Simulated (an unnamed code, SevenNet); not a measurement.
## Rock-salt LiH, elastic constant C44

Reference value: 46 GPa (measured, temperature not stated, not corrected to a static lattice; as tabulated in Oses et al. (2018), arXiv:1811.08464).

### Question
What do SevenNet-l3i5, LDA, PBE, PBEsol, r²SCAN, B3LYP (VWN-RPA form), PBE0, r²SCANh, Hartree–Fock give, and how far is each from the reference?

### Answer

```tsv
level (code)	value (GPa)	cell (Å³/atom)	difference (%)
SevenNet-l3i5	46.0	8.05	0.0
LDA (unnamed code)	51.6	7.46	+12.2
PBE (unnamed code)	48.6	8.04	+5.7
PBEsol (unnamed code)	48.4	7.88	+5.2
r²SCAN (unnamed code)	51.6	8.03	+12.2
B3LYP (VWN-RPA form) (unnamed code)	53.0	8.01	+15.2
PBE0 (unnamed code)	51.2	7.94	+11.3
r²SCANh (unnamed code)	52.2	8.00	+13.5
Hartree–Fock (unnamed code)	53.2	8.68	+15.7
```

The reference's temperature isn't stated, so close values are not ranked against it.

The measured value isn't corrected to a static lattice, so vibrations enter the comparison. A static lattice is as a rule stiffer than a warm one, by over a tenth in soft solids.  Each level is taken at its own relaxed cell. Cutoffs differ between the levels. The unnamed code's density-functional and Hartree–Fock values are scalar-relativistic unless marked +SOC, with PAW data made under PBE.

Machine-learned potentials (SevenNet-l3i5) are trained on DFT data: a solid inside that data is no test of them.

Differences are worked out from the printed values.

The unnamed code is a quantum-chemistry and plane-wave program.
